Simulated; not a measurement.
In DFT-LDA with PAW potentials, RbBr in the rock salt structure (Fm-3m) relaxes to a = 6.668 Å. Rb has 6 nearest neighbours from 3.33 Å (octahedral); Br has 6 nearest neighbours from 3.33 Å (octahedral). Against the elements it lies at -1.76 eV/atom, with no fitted shifts.

The Kohn–Sham gap is 4.16 eV (direct). The valence maximum lies at Γ and the conduction minimum at Γ. Electrons at the band edge weigh 0.34 mₑ (isotropic).

An equation-of-state fit gives a bulk modulus of 18.4 GPa. The relaxed-ion elastic constants in GPa are C11 = 46.1, C12 = 4.6, C44 = 3.8. The elastic constants imply a Debye temperature near 148 K. Perturbation theory gives ε∞ = 2.73. Letting the ions move raises it to ε0 = 4.85. Born charges are Rb +1.14, Br -1.14 e. The phonon dispersion is stable (no imaginary branch). Without the LO–TO term the highest mode at Γ lies at 99 cm⁻¹.

Measured, for comparison: gap (eV) 7.20 [temperature not stated; as given in arXiv:cond-mat/9809176] against 4.16 (no spin–orbit coupling); a (Å) 6.822 [0 K or low temperature; as given in Klaus Doll, Hermann Stoll, Physical review. B, Condensed matter (1998), arXiv:cond-mat/9801031] against 6.668; B₀ (GPa) 16.0 [0 K or low temperature; 4 K; as given in Klaus Doll, Hermann Stoll, Physical review. B, Condensed matter (1998), arXiv:cond-mat/9801031] against 18.4. The calculation is for a static lattice.

The LDA relaxation kept the symmetry of its start. The references are the lowest solids computed at this level, not always the standard phases. Scalar-relativistic: spin–orbit coupling is off unless named, which matters more the heavier the elements.

Potentials: the later of the program's two PAW sets.
